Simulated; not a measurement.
# BH3O (triplet): wB97M-V, B2PLYP, RPA-PBE over a scan of the distance B1–H4 along a hydrogen transfer, cc-pVDZ, part 2 of 3

Gaussian basis; cc-pVDZ, all electrons in the functionals, frozen cores in the correlation of double hybrids and RPA.

### Step 10. wB97M-V, 1.799 Å

in.yaml reads:

```yaml
crystal:
  periodic: [false, false, false]
  atoms:
    - {symbol: B, position_ang: [-1.516134, 0.000000, 0.000000]}
    - {symbol: H, position_ang: [-2.112867, 1.033571, 0.000000]}
    - {symbol: H, position_ang: [-2.112867, -1.033571, 0.000000]}
    - {symbol: H, position_ang: [0.282866, 0.000000, 0.000000]}
    - {symbol: O, position_ang: [1.272866, 0.000000, 0.000000]}
basis:
  gaussian: {orbitals: cc-pVDZ}
magnetization: {spin_polarized: true, initial_magnetization: 2}
hamiltonian: {xc: {name: wB97M-V}}
output: {orbitals: {seedname: orbitals}}
```

On the command line:

```sh
> dft run in.yaml --threads 1 --pin off --events-out ev --progress --plain --max-ram 2393MiB
```

Standard output, shortened:

```text
Functional definition: wB97M-V
  name "wB97M-V"
  cite "Mardirossian & Head-Gordon, J. Chem. Phys. 144, 214110 (2016) doi:10.1063/1.4952647"
  cite "Becke, J. Chem. Phys. 107, 8554 (1997) doi:10.1063/1.475007"
  cite "Vydrov & Van Voorhis, J. Chem. Phys. 133, 244103 (2010) doi:10.1063/1.3521275"
  # Of w^i u^j: cxij and so on, Table III.
[...]
  gx(w, u) = 1 - cx + cx01*u + cx10*w
[...]
      + integral(e_c_pw_mod_opposite_spin*gos(b97_w_opposite, b97_u_opposite)) + vv10(b, c)
463 factors; their error is unknown
131 factors; integrals over basis functions are off by at most 3.6e-5 eV
[...]
mean field -2764.85611998 eV, -101.6065883224 hartree, gradient 1.0e-6 eV, S^2 2.004283; 2 other end points of the search recorded, 0 dependent functions left out
reference -2764.85614929 eV, -101.6065893996 hartree; 9, 7 occupied and 34, 36 virtual orbitals, 463 factors
Total energy: -2764.85614929 eV, -101.6065893996 hartree
```

Run time: 45 s. Hardware: 1 thread of Arm Neoverse V1, shared host.

From the report: ⟨S²⟩ of the determinant 2.004 (pure triplet: 2.00).

From 1.194 Å: +16.4 kJ/mol.

### Step 11. B2PLYP, 1.110 Å

in.yaml reads:

```yaml
crystal:
  periodic: [false, false, false]
  atoms:
    - {symbol: B, position_ang: [-1.492856, 0.000000, 0.000000]}
    - {symbol: H, position_ang: [-2.089589, 1.033571, 0.000000]}
    - {symbol: H, position_ang: [-2.089589, -1.033571, 0.000000]}
    - {symbol: H, position_ang: [-0.382856, 0.000000, 0.000000]}
    - {symbol: O, position_ang: [1.296144, 0.000000, 0.000000]}
basis:
  gaussian: {orbitals: cc-pVDZ}
magnetization: {spin_polarized: true, initial_magnetization: 2}
hamiltonian: {xc: {name: B2PLYP}}
correlation: {electrons: outside_noble_gas}
```

The command is unchanged.

Standard output, shortened:

```text
Functional definition: B2PLYP
  name "B2PLYP"
  cite "Grimme, J. Chem. Phys. 124, 034108 (2006) doi:10.1063/1.2148954"
  cite "Becke, Phys. Rev. A 38, 3098 (1988) doi:10.1103/PhysRevA.38.3098"
  cite "Lee, Yang & Parr, Phys. Rev. B 37, 785 (1988) doi:10.1103/PhysRevB.37.785"
[...]
386 factors; integrals over basis functions are off by at most 1.2e-3 eV
[...]
mean field -2761.95567864 eV, -101.4999990691 hartree, gradient 3.2e-6 eV, S^2 2.005071; 4 other end points of the search recorded, 0 dependent functions left out
2 core orbitals not correlated: weight in the atoms' cores, before any rotation towards them, 1.000 or more for the frozen orbitals, at most 0.000 for the correlated occupied ones
reference -2761.95579869 eV, -101.5000034809 hartree; 7, 5 occupied and 34, 36 virtual orbitals, 386 factors
second order -6.54294398 eV of doubles, -0.00000000 eV of singles
Total energy: -2763.72239356 eV, -101.5649246452 hartree
```

It took 4.5 s on 1 thread of Arm Neoverse V1, shared host.

From the report: ⟨S²⟩ of the determinant 2.005 (pure triplet: 2.00).

### Step 12. B2PLYP, 1.194 Å

in.yaml reads:

```yaml
crystal:
  periodic: [false, false, false]
  atoms:
    - {symbol: B, position_ang: [-1.495676, 0.000000, 0.000000]}
    - {symbol: H, position_ang: [-2.092409, 1.033571, 0.000000]}
    - {symbol: H, position_ang: [-2.092409, -1.033571, 0.000000]}
    - {symbol: H, position_ang: [-0.302211, 0.000000, 0.000000]}
    - {symbol: O, position_ang: [1.293324, 0.000000, 0.000000]}
basis:
  gaussian: {orbitals: cc-pVDZ}
magnetization: {spin_polarized: true, initial_magnetization: 2}
hamiltonian: {xc: {name: B2PLYP}}
correlation: {electrons: outside_noble_gas}
```

Launched as before.

Standard output, shortened:

```text
Functional definition: B2PLYP
  name "B2PLYP"
  cite "Grimme, J. Chem. Phys. 124, 034108 (2006) doi:10.1063/1.2148954"
  cite "Becke, Phys. Rev. A 38, 3098 (1988) doi:10.1103/PhysRevA.38.3098"
  cite "Lee, Yang & Parr, Phys. Rev. B 37, 785 (1988) doi:10.1103/PhysRevB.37.785"
[...]
386 factors; integrals over basis functions are off by at most 1.3e-3 eV
[...]
mean field -2762.01854132 eV, -101.5023092302 hartree, gradient 8.2e-6 eV, S^2 2.006773; 4 other end points of the search recorded, 0 dependent functions left out
2 core orbitals not correlated: weight in the atoms' cores, before any rotation towards them, 1.000 or more for the frozen orbitals, at most 0.000 for the correlated occupied ones
reference -2762.01866096 eV, -101.5023136269 hartree; 7, 5 occupied and 34, 36 virtual orbitals, 386 factors
second order -6.66406659 eV of doubles, -0.00000000 eV of singles
Total energy: -2763.81795894 eV, -101.5684366080 hartree
```

Wall time 4.5 s (1 thread of Arm Neoverse V1, shared host).

From the report: ⟨S²⟩ of the determinant 2.007 (pure triplet: 2.00).

### Step 13. B2PLYP, 1.280 Å

in.yaml reads:

```yaml
crystal:
  periodic: [false, false, false]
  atoms:
    - {symbol: B, position_ang: [-1.498599, 0.000000, 0.000000]}
    - {symbol: H, position_ang: [-2.095333, 1.033571, 0.000000]}
    - {symbol: H, position_ang: [-2.095333, -1.033571, 0.000000]}
    - {symbol: H, position_ang: [-0.218599, 0.000000, 0.000000]}
    - {symbol: O, position_ang: [1.290401, 0.000000, 0.000000]}
basis:
  gaussian: {orbitals: cc-pVDZ}
magnetization: {spin_polarized: true, initial_magnetization: 2}
hamiltonian: {xc: {name: B2PLYP}}
correlation: {electrons: outside_noble_gas}
```

The command is unchanged.

Standard output, shortened:

```text
Functional definition: B2PLYP
  name "B2PLYP"
  cite "Grimme, J. Chem. Phys. 124, 034108 (2006) doi:10.1063/1.2148954"
  cite "Becke, Phys. Rev. A 38, 3098 (1988) doi:10.1103/PhysRevA.38.3098"
  cite "Lee, Yang & Parr, Phys. Rev. B 37, 785 (1988) doi:10.1103/PhysRevB.37.785"
[...]
386 factors; integrals over basis functions are off by at most 1.4e-3 eV
[...]
mean field -2761.91303354 eV, -101.4984318906 hartree, gradient 3.5e-6 eV, S^2 2.010121; 4 other end points of the search recorded, 0 dependent functions left out
2 core orbitals not correlated: weight in the atoms' cores, before any rotation towards them, 1.000 or more for the frozen orbitals, at most 0.000 for the correlated occupied ones
reference -2761.91315208 eV, -101.4984362469 hartree; 7, 5 occupied and 34, 36 virtual orbitals, 386 factors
second order -6.82463239 eV of doubles, -0.00000000 eV of singles
Total energy: -2763.75580282 eV, -101.5661524128 hartree
```

Wall time 4.5 s (1 thread of Arm Neoverse V1, shared host).

From the report: ⟨S²⟩ of the determinant 2.010 (pure triplet: 2.00).

From 1.194 Å: +6.0 kJ/mol.

### Step 14. B2PLYP, 1.366 Å

in.yaml reads:

```yaml
crystal:
  periodic: [false, false, false]
  atoms:
    - {symbol: B, position_ang: [-1.501505, 0.000000, 0.000000]}
    - {symbol: H, position_ang: [-2.098238, 1.033571, 0.000000]}
    - {symbol: H, position_ang: [-2.098238, -1.033571, 0.000000]}
    - {symbol: H, position_ang: [-0.135505, 0.000000, 0.000000]}
    - {symbol: O, position_ang: [1.287495, 0.000000, 0.000000]}
basis:
  gaussian: {orbitals: cc-pVDZ}
magnetization: {spin_polarized: true, initial_magnetization: 2}
hamiltonian: {xc: {name: B2PLYP}}
correlation: {electrons: outside_noble_gas}
```

Same command.

Standard output, shortened:

```text
Functional definition: B2PLYP
  name "B2PLYP"
  cite "Grimme, J. Chem. Phys. 124, 034108 (2006) doi:10.1063/1.2148954"
  cite "Becke, Phys. Rev. A 38, 3098 (1988) doi:10.1103/PhysRevA.38.3098"
  cite "Lee, Yang & Parr, Phys. Rev. B 37, 785 (1988) doi:10.1103/PhysRevB.37.785"
[...]
386 factors; integrals over basis functions are off by at most 1.4e-3 eV
[...]
mean field -2761.72986109 eV, -101.4917004273 hartree, gradient 5.2e-6 eV, S^2 2.015747; 4 other end points of the search recorded, 0 dependent functions left out
2 core orbitals not correlated: weight in the atoms' cores, before any rotation towards them, 1.000 or more for the frozen orbitals, at most 0.000 for the correlated occupied ones
reference -2761.72997834 eV, -101.4917047363 hartree; 7, 5 occupied and 34, 36 virtual orbitals, 386 factors
second order -7.01717049 eV of doubles, -0.00000000 eV of singles
Total energy: -2763.62461438 eV, -101.5613313263 hartree
```

Wall time 4.7 s (1 thread of Arm Neoverse V1, shared host).

From the report: ⟨S²⟩ of the determinant 2.016 (pure triplet: 2.00).

From 1.194 Å: +18.7 kJ/mol.

### Step 15. B2PLYP, 1.453 Å

in.yaml reads:

```yaml
crystal:
  periodic: [false, false, false]
  atoms:
    - {symbol: B, position_ang: [-1.504444, 0.000000, 0.000000]}
    - {symbol: H, position_ang: [-2.101178, 1.033571, 0.000000]}
    - {symbol: H, position_ang: [-2.101178, -1.033571, 0.000000]}
    - {symbol: H, position_ang: [-0.051444, 0.000000, 0.000000]}
    - {symbol: O, position_ang: [1.284556, 0.000000, 0.000000]}
basis:
  gaussian: {orbitals: cc-pVDZ}
magnetization: {spin_polarized: true, initial_magnetization: 2}
hamiltonian: {xc: {name: B2PLYP}}
correlation: {electrons: outside_noble_gas}
```

Same command.

Standard output, shortened:

```text
Functional definition: B2PLYP
  name "B2PLYP"
  cite "Grimme, J. Chem. Phys. 124, 034108 (2006) doi:10.1063/1.2148954"
  cite "Becke, Phys. Rev. A 38, 3098 (1988) doi:10.1103/PhysRevA.38.3098"
  cite "Lee, Yang & Parr, Phys. Rev. B 37, 785 (1988) doi:10.1103/PhysRevB.37.785"
[...]
388 factors; integrals over basis functions are off by at most 1.4e-3 eV
[...]
mean field -2761.55595403 eV, -101.4853094606 hartree, gradient 6.5e-10 eV, S^2 2.022558; 4 other end points of the search recorded, 0 dependent functions left out
2 core orbitals not correlated: weight in the atoms' cores, before any rotation towards them, 1.000 or more for the frozen orbitals, at most 0.000 for the correlated occupied ones
reference -2761.55607019 eV, -101.4853137296 hartree; 7, 5 occupied and 34, 36 virtual orbitals, 388 factors
second order -7.22461712 eV of doubles, -0.00000000 eV of singles
Total energy: -2763.50671681 eV, -101.5569986708 hartree
```

It took 7.5 s on 1 thread of Arm Neoverse V1, shared host.

From the report: ⟨S²⟩ of the determinant 2.023 (pure triplet: 2.00).

From 1.194 Å: +30.0 kJ/mol.

### Step 16. B2PLYP, 1.539 Å

in.yaml reads:

```yaml
crystal:
  periodic: [false, false, false]
  atoms:
    - {symbol: B, position_ang: [-1.507350, 0.000000, 0.000000]}
    - {symbol: H, position_ang: [-2.104083, 1.033571, 0.000000]}
    - {symbol: H, position_ang: [-2.104083, -1.033571, 0.000000]}
    - {symbol: H, position_ang: [0.031650, 0.000000, 0.000000]}
    - {symbol: O, position_ang: [1.281650, 0.000000, 0.000000]}
basis:
  gaussian: {orbitals: cc-pVDZ}
magnetization: {spin_polarized: true, initial_magnetization: 2}
hamiltonian: {xc: {name: B2PLYP}}
correlation: {electrons: outside_noble_gas}
```

The command is unchanged.

Standard output, shortened:

```text
Functional definition: B2PLYP
  name "B2PLYP"
  cite "Grimme, J. Chem. Phys. 124, 034108 (2006) doi:10.1063/1.2148954"
  cite "Becke, Phys. Rev. A 38, 3098 (1988) doi:10.1103/PhysRevA.38.3098"
  cite "Lee, Yang & Parr, Phys. Rev. B 37, 785 (1988) doi:10.1103/PhysRevB.37.785"
[...]
388 factors; integrals over basis functions are off by at most 1.5e-3 eV
[...]
mean field -2761.47467300 eV, -101.4823224380 hartree, gradient 5.0e-6 eV, S^2 2.025258; 2 other end points of the search recorded, 0 dependent functions left out
2 core orbitals not correlated: weight in the atoms' cores, before any rotation towards them, 1.000 or more for the frozen orbitals, at most 0.000 for the correlated occupied ones
reference -2761.47478849 eV, -101.4823266822 hartree; 7, 5 occupied and 34, 36 virtual orbitals, 388 factors
second order -7.39218385 eV of doubles, -0.00000000 eV of singles
Total energy: -2763.47067813 eV, -101.5556742736 hartree
```

Run time: 5.5 s. Hardware: 1 thread of Arm Neoverse V1, shared host.

From the report: ⟨S²⟩ of the determinant 2.025 (pure triplet: 2.00).

From 1.194 Å: +33.5 kJ/mol.

### Step 17. B2PLYP, 1.626 Å

in.yaml reads:

```yaml
crystal:
  periodic: [false, false, false]
  atoms:
    - {symbol: B, position_ang: [-1.510289, 0.000000, 0.000000]}
    - {symbol: H, position_ang: [-2.107022, 1.033571, 0.000000]}
    - {symbol: H, position_ang: [-2.107022, -1.033571, 0.000000]}
    - {symbol: H, position_ang: [0.115711, 0.000000, 0.000000]}
    - {symbol: O, position_ang: [1.278711, 0.000000, 0.000000]}
basis:
  gaussian: {orbitals: cc-pVDZ}
magnetization: {spin_polarized: true, initial_magnetization: 2}
hamiltonian: {xc: {name: B2PLYP}}
correlation: {electrons: outside_noble_gas}
```

The command is unchanged.

Standard output, shortened:

```text
Functional definition: B2PLYP
  name "B2PLYP"
  cite "Grimme, J. Chem. Phys. 124, 034108 (2006) doi:10.1063/1.2148954"
  cite "Becke, Phys. Rev. A 38, 3098 (1988) doi:10.1103/PhysRevA.38.3098"
  cite "Lee, Yang & Parr, Phys. Rev. B 37, 785 (1988) doi:10.1103/PhysRevB.37.785"
[...]
388 factors; integrals over basis functions are off by at most 1.6e-3 eV
[...]
mean field -2761.51998865 eV, -101.4839877572 hartree, gradient 2.3e-10 eV, S^2 2.020397; 3 other end points of the search recorded, 0 dependent functions left out
2 core orbitals not correlated: weight in the atoms' cores, before any rotation towards them, 1.000 or more for the frozen orbitals, at most 0.000 for the correlated occupied ones
reference -2761.52010446 eV, -101.4839920134 hartree; 7, 5 occupied and 34, 36 virtual orbitals, 388 factors
second order -7.45792057 eV of doubles, -0.00000000 eV of singles
Total energy: -2763.53374301 eV, -101.5579918653 hartree
```

It took 21 s on 1 thread of Arm Neoverse V1, shared host.

From the report: ⟨S²⟩ of the determinant 2.020 (pure triplet: 2.00).

From 1.194 Å: +27.4 kJ/mol.

### Step 18. B2PLYP, 1.712 Å

in.yaml reads:

```yaml
crystal:
  periodic: [false, false, false]
  atoms:
    - {symbol: B, position_ang: [-1.513194, 0.000000, 0.000000]}
    - {symbol: H, position_ang: [-2.109928, 1.033571, 0.000000]}
    - {symbol: H, position_ang: [-2.109928, -1.033571, 0.000000]}
    - {symbol: H, position_ang: [0.198806, 0.000000, 0.000000]}
    - {symbol: O, position_ang: [1.275806, 0.000000, 0.000000]}
basis:
  gaussian: {orbitals: cc-pVDZ}
magnetization: {spin_polarized: true, initial_magnetization: 2}
hamiltonian: {xc: {name: B2PLYP}}
correlation: {electrons: outside_noble_gas}
```

Same command.

Standard output, shortened:

```text
Functional definition: B2PLYP
  name "B2PLYP"
  cite "Grimme, J. Chem. Phys. 124, 034108 (2006) doi:10.1063/1.2148954"
  cite "Becke, Phys. Rev. A 38, 3098 (1988) doi:10.1103/PhysRevA.38.3098"
  cite "Lee, Yang & Parr, Phys. Rev. B 37, 785 (1988) doi:10.1103/PhysRevB.37.785"
[...]
388 factors; integrals over basis functions are off by at most 1.5e-3 eV
[...]
mean field -2761.64309845 eV, -101.4885119593 hartree, gradient 1.8e-6 eV, S^2 2.013049; 3 other end points of the search recorded, 0 dependent functions left out
2 core orbitals not correlated: weight in the atoms' cores, before any rotation towards them, 1.000 or more for the frozen orbitals, at most 0.000 for the correlated occupied ones
reference -2761.64321419 eV, -101.4885162127 hartree; 7, 5 occupied and 34, 36 virtual orbitals, 388 factors
second order -7.40285923 eV of doubles, -0.00000000 eV of singles
Total energy: -2763.64198619 eV, -101.5619697285 hartree
```

Run time: 11 s. Hardware: 1 thread of Arm Neoverse V1, shared host.

From the report: ⟨S²⟩ of the determinant 2.013 (pure triplet: 2.00).

From 1.194 Å: +17.0 kJ/mol.

### Step 19. B2PLYP, 1.799 Å

in.yaml reads:

```yaml
crystal:
  periodic: [false, false, false]
  atoms:
    - {symbol: B, position_ang: [-1.516134, 0.000000, 0.000000]}
    - {symbol: H, position_ang: [-2.112867, 1.033571, 0.000000]}
    - {symbol: H, position_ang: [-2.112867, -1.033571, 0.000000]}
    - {symbol: H, position_ang: [0.282866, 0.000000, 0.000000]}
    - {symbol: O, position_ang: [1.272866, 0.000000, 0.000000]}
basis:
  gaussian: {orbitals: cc-pVDZ}
magnetization: {spin_polarized: true, initial_magnetization: 2}
hamiltonian: {xc: {name: B2PLYP}}
correlation: {electrons: outside_noble_gas}
```

Same command.

Standard output, shortened:

```text
Functional definition: B2PLYP
  name "B2PLYP"
  cite "Grimme, J. Chem. Phys. 124, 034108 (2006) doi:10.1063/1.2148954"
  cite "Becke, Phys. Rev. A 38, 3098 (1988) doi:10.1103/PhysRevA.38.3098"
  cite "Lee, Yang & Parr, Phys. Rev. B 37, 785 (1988) doi:10.1103/PhysRevB.37.785"
[...]
390 factors; integrals over basis functions are off by at most 1.4e-3 eV
[...]
mean field -2761.71250791 eV, -101.4910627098 hartree, gradient 2.8e-10 eV, S^2 2.008031; 3 other end points of the search recorded, 0 dependent functions left out
2 core orbitals not correlated: weight in the atoms' cores, before any rotation towards them, 1.000 or more for the frozen orbitals, at most 0.000 for the correlated occupied ones
reference -2761.71262337 eV, -101.4910669528 hartree; 7, 5 occupied and 34, 36 virtual orbitals, 390 factors
second order -7.27420800 eV of doubles, -0.00000000 eV of singles
Total energy: -2763.67665953 eV, -101.5632439504 hartree
```

Run time: 14 s. Hardware: 1 thread of Arm Neoverse V1, shared host.

From the report: ⟨S²⟩ of the determinant 2.008 (pure triplet: 2.00).

From 1.194 Å: +13.6 kJ/mol.

### Step 20. RPA-PBE, 1.110 Å

in.yaml reads:

```yaml
crystal:
  periodic: [false, false, false]
  atoms:
    - {symbol: B, position_ang: [-1.492856, 0.000000, 0.000000]}
    - {symbol: H, position_ang: [-2.089589, 1.033571, 0.000000]}
    - {symbol: H, position_ang: [-2.089589, -1.033571, 0.000000]}
    - {symbol: H, position_ang: [-0.382856, 0.000000, 0.000000]}
    - {symbol: O, position_ang: [1.296144, 0.000000, 0.000000]}
basis:
  gaussian: {orbitals: cc-pVDZ}
magnetization: {spin_polarized: true, initial_magnetization: 2}
hamiltonian: {xc: {name: PBE}}
correlation: {method: rpa, electrons: outside_noble_gas}
```

The command is unchanged.

Standard output, shortened:

```text
Functional definition: PBE
  name "PBE"
  cite "Perdew, Burke & Ernzerhof, Phys. Rev. Lett. 77, 3865 (1996) doi:10.1103/PhysRevLett.77.3865"
  parent pbe
[...]
386 factors; integrals over basis functions are off by at most 1.2e-3 eV
[...]
mean field -2762.48365099 eV, -101.5194016953 hartree, gradient 4.0e-9 eV, S^2 2.003409; 13 other end points of the search recorded, 0 dependent functions left out
2 core orbitals not correlated: weight in the atoms' cores, before any rotation towards them, 1.000 or more for the frozen orbitals, at most 0.000 for the correlated occupied ones
reference -2751.99692730 eV, -101.1340217079 hartree; 7, 5 occupied and 34, 36 virtual orbitals, 386 factors
Total energy: -2763.14963194 eV, -101.5438760438 hartree
```

It took 10 s on 1 thread of Arm Neoverse V1, shared host.

From the report: ⟨S²⟩ of the determinant 2.003 (pure triplet: 2.00).

### Step 21. RPA-PBE, 1.194 Å

in.yaml reads:

```yaml
crystal:
  periodic: [false, false, false]
  atoms:
    - {symbol: B, position_ang: [-1.495676, 0.000000, 0.000000]}
    - {symbol: H, position_ang: [-2.092409, 1.033571, 0.000000]}
    - {symbol: H, position_ang: [-2.092409, -1.033571, 0.000000]}
    - {symbol: H, position_ang: [-0.302211, 0.000000, 0.000000]}
    - {symbol: O, position_ang: [1.293324, 0.000000, 0.000000]}
basis:
  gaussian: {orbitals: cc-pVDZ}
magnetization: {spin_polarized: true, initial_magnetization: 2}
hamiltonian: {xc: {name: PBE}}
correlation: {method: rpa, electrons: outside_noble_gas}
```

The command is unchanged.

Standard output, shortened:

```text
Functional definition: PBE
  name "PBE"
  cite "Perdew, Burke & Ernzerhof, Phys. Rev. Lett. 77, 3865 (1996) doi:10.1103/PhysRevLett.77.3865"
  parent pbe
[...]
386 factors; integrals over basis functions are off by at most 1.3e-3 eV
[...]
mean field -2762.67078811 eV, -101.5262788575 hartree, gradient 4.8e-8 eV, S^2 2.004014; 13 other end points of the search recorded, 0 dependent functions left out
2 core orbitals not correlated: weight in the atoms' cores, before any rotation towards them, 1.000 or more for the frozen orbitals, at most 0.000 for the correlated occupied ones
reference -2751.93229376 eV, -101.1316464688 hartree; 7, 5 occupied and 34, 36 virtual orbitals, 386 factors
Total energy: -2763.25348334 eV, -101.5476925121 hartree
```

Run time: 11 s. Hardware: 1 thread of Arm Neoverse V1, shared host.

From the report: ⟨S²⟩ of the determinant 2.004 (pure triplet: 2.00).

### Step 22. RPA-PBE, 1.280 Å

in.yaml reads:

```yaml
crystal:
  periodic: [false, false, false]
  atoms:
    - {symbol: B, position_ang: [-1.498599, 0.000000, 0.000000]}
    - {symbol: H, position_ang: [-2.095333, 1.033571, 0.000000]}
    - {symbol: H, position_ang: [-2.095333, -1.033571, 0.000000]}
    - {symbol: H, position_ang: [-0.218599, 0.000000, 0.000000]}
    - {symbol: O, position_ang: [1.290401, 0.000000, 0.000000]}
basis:
  gaussian: {orbitals: cc-pVDZ}
magnetization: {spin_polarized: true, initial_magnetization: 2}
hamiltonian: {xc: {name: PBE}}
correlation: {method: rpa, electrons: outside_noble_gas}
```

Same command.

Standard output, shortened:

```text
Functional definition: PBE
  name "PBE"
  cite "Perdew, Burke & Ernzerhof, Phys. Rev. Lett. 77, 3865 (1996) doi:10.1103/PhysRevLett.77.3865"
  parent pbe
[...]
386 factors; integrals over basis functions are off by at most 1.4e-3 eV
[...]
mean field -2762.71171607 eV, -101.5277829324 hartree, gradient 1.3e-6 eV, S^2 2.004830; 12 other end points of the search recorded, 0 dependent functions left out
2 core orbitals not correlated: weight in the atoms' cores, before any rotation towards them, 1.000 or more for the frozen orbitals, at most 0.000 for the correlated occupied ones
reference -2751.69602969 eV, -101.1229639244 hartree; 7, 5 occupied and 34, 36 virtual orbitals, 386 factors
Total energy: -2763.20128942 eV, -101.5457744211 hartree
```

Wall time 8.5 s (1 thread of Arm Neoverse V1, shared host).

From the report: ⟨S²⟩ of the determinant 2.005 (pure triplet: 2.00).

From 1.194 Å: +5.0 kJ/mol.

(Continued in part 3 of 3.)
